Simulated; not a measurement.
# Acetonitrile (C₂H₃N): how energies converge with the basis set

How large a basis does acetonitrile (C₂H₃N) need? Two functionals and correlated methods are run in growing sets.

Computed with an electronic-structure code, Gaussian basis. Level: one geometry, several basis sets.

Plan: PBE0-D4/def2-SVP; ωB97M-V/def2-SVP; PBE0-D4/def2-QZVPP; ωB97M-V/def2-QZVPP; CCSD(T)/cc-pV(D+d)Z; CCSD(T)/cc-pV(T+d)Z; CCSD(T)/cc-pV(Q+d)Z; the functionals' def2-TZVPP values are taken from earlier runs.

## 1. The relaxed structure

All runs share one geometry, relaxed beforehand with PBE0-D4 in a triple-zeta def2 set.

SMILES `CC#N`, 6 atoms, charge 0, spin multiplicity 1.

Atoms are counted from 1 here; the program's logs count them from 0.

Bond lengths: C1–C2 1.449 Å, C1–H4 1.091 Å, C1–H5 1.091 Å, C1–H6 1.091 Å, C2–N3 1.149 Å. Angles: C2–C1–H4 110.1°, C2–C1–H5 110.1°, C2–C1–H6 110.1°, H4–C1–H5 108.8°, H4–C1–H6 108.8°, H5–C1–H6 108.8°, C1–C2–N3 180.0°.

## 2. PBE0-D4 in def2-SVP

Input file in.yaml:

```yaml
crystal:
  periodic: [false, false, false]
  atoms:
    - {symbol: C, position_ang: [-0.273844, 0.324656, -0.221978]}
    - {symbol: C, position_ang: [0.561820, -0.672985, 0.415662]}
    - {symbol: N, position_ang: [1.224360, -1.464067, 0.921057]}
    - {symbol: H, position_ang: [0.123300, 0.572125, -1.207504]}
    - {symbol: H, position_ang: [-1.290000, -0.055354, -0.337057]}
    - {symbol: H, position_ang: [-0.303537, 1.231625, 0.383621]}
basis:
  gaussian: {orbitals: def2-SVP}
hamiltonian: {xc: pbe0, dispersion: d4}
output: {orbitals: {seedname: orbitals}}
```

The run is started by

```bash
> dft run in.yaml --threads 4 --pin off --events-out ev --progress --plain --max-ram 10444MiB
```

Further steps of the session: ωB97M-V in def2-SVP; PBE0-D4 in def2-QZVPP; ωB97M-V in def2-QZVPP; CCSD(T) in cc-pV(D+d)Z; CCSD(T) in cc-pV(T+d)Z; CCSD(T) in cc-pV(Q+d)Z.

Q: Predict the results of all the runs planned. Wanted: MP2 correlation recovered, cc-pV(D+d)Z; MP2 correlation recovered, cc-pV(T+d)Z; MP2 correlation recovered, cc-pV(Q+d)Z; CCSD(T) limit from def2 sets; PBE0-D4: double and triple zeta above quadruple; ωB97M-V: double and triple zeta above quadruple.

The runs gave:

| quantity | value |
| --- | --- |
| MP2 correlation recovered, cc-pV(D+d)Z | 73.8 % |
| MP2 correlation recovered, cc-pV(T+d)Z | 90.1 % |
| MP2 correlation recovered, cc-pV(Q+d)Z | 95.9 % |
| CCSD(T) limit from def2 sets (earlier runs) less the limit of this series | 18 meV |
| PBE0-D4: double and triple zeta above quadruple | 4.29, 0.19 eV |
| ωB97M-V: double and triple zeta above quadruple | 4.48, 0.18 eV |

In words: PBE0-D4 gains 4.10 eV from double to triple zeta, then 0.19 eV more. Correlation climbs from 74 % (cc-pV(D+d)Z) to 96 % (cc-pV(Q+d)Z) of the limit; Hartree-Fock is 0.073 eV from its own by then. A limit from the def2 sets, made apart, differs by 18 meV, a least measure of the doubt on such a limit. These are total energies; as a rule much of such shifts cancels in differences, which this series doesn't test. The LUMO of ωB97M-V is positive and keeps falling with the basis (3.25 to 1.48 eV): an unbound level that the basis holds in place.

**Sources of the measured values.**

The values are for the free molecule in the gas phase, and each $\pm$ is one standard deviation. The rotational lines were measured on low-pressure vapour in absorption cells [1][2].

For the main isotopologue, the ground-state constant $B_0$ is $9198.899134 \pm 0.000011$ MHz [1] or $9198.899167 \pm 0.000011$ MHz [2]. The two differ by three times the quoted error, which is immaterial for a calculation. The axial constant $A_0$ is 158099 MHz [2].

$B_0$ is averaged over zero-point motion, whereas an optimised geometry gives the equilibrium constant $B_e$. One part of the difference can be read from experiment: exciting the CCN bend $\nu_8$ raises $B$ by $27.530277 \pm 0.000049$ MHz [2]. As this mode is doubly degenerate, its zero-point motion alone lifts $B_0$ by about 28 MHz to first order. The other modes contribute too, so this is not the whole correction.

Isotopic substitution tests the geometry atom by atom. $B_0$ is 9194.349983 MHz for CH$_3$$^{13}$CN, 8933.309412 MHz for $^{13}$CH$_3$CN and 8922.038611 MHz for CH$_3$C$^{15}$N, all to better than 0.0001 MHz [1]. The nitrile carbon lies close to the centre of mass, so replacing it changes $B_0$ by only 4.55 MHz, against 265.59 MHz for the methyl carbon. The asymmetric top CH$_2$DCN has $A_0 = 121074.677 \pm 0.020$, $B_0 = 8759.19794 \pm 0.00023$ and $C_0 = 8608.54255 \pm 0.00024$ MHz, in Watson's S reduction [1].

The $^{14}$N quadrupole coupling $eQq$ along the symmetry axis is $-4.22324 \pm 0.0011$ MHz [1] or $-4.22308 \pm 0.0011$ MHz [2]. The fit in [1] relies on earlier hyperfine data, so the closeness of the two values should not be read as independent confirmation. To compare it with a computed field gradient, a value for the nuclear quadrupole moment must be chosen.

The bend $\nu_8$ lies at $365.024365 \pm 0.000009$ cm$^{-1}$ [2]. Its overtone is split into an $l=0$ level at $716.75042 \pm 0.00013$ cm$^{-1}$ and an $l=2$ level at $739.148225 \pm 0.000056$ cm$^{-1}$ [2]. A harmonic calculation places both at exactly twice the fundamental; the measured levels lie about 13 cm$^{-1}$ below and 9 cm$^{-1}$ above that point, so the splitting of 22.40 cm$^{-1}$ tests only an anharmonic treatment. The CC stretch $\nu_4$ at 920.290 cm$^{-1}$ and the CH$_3$ rock $\nu_7$ at 1041.855 cm$^{-1}$ are quoted from earlier work [2]. These two are anharmonic fundamentals, so computed harmonic frequencies should come out somewhat higher.

Sources

[1] "Rotational spectra of isotopic species of methyl cyanide, CH$_3$CN, in their ground vibrational states up to terahertz frequencies" (2009, arXiv:0910.3111)
[2] "Rotational spectroscopy as a tool to investigate interactions between vibrational polyads in symmetric top molecules: low-lying states $v_8 \le 2$ of methyl cyanide, CH$_3$CN" (2015, arXiv:1502.06867)

Cost: 9 of the runs behind this (inputs of 6 atoms) took 0.25 to 32 s of wall time each (median 1.2 s), on 4 threads of Intel Xeon Platinum 8488C. Among them: PBE0-D4/def2-SVP single point, 0.25 s; PBE0-D4/def2-TZVPP single point, 0.55 s; wB97M-V/def2-SVP single point, 0.65 s; wB97M-V/def2-TZVPP single point, 1.4 s; wB97M-V/def2-QZVPP single point, 2.3 s; CCSD(T)/cc-pV(Q+d)Z single point, 32 s. The times give a sense of scale, and aren't a controlled comparison. The hosts were shared with other jobs. The program was a development build.
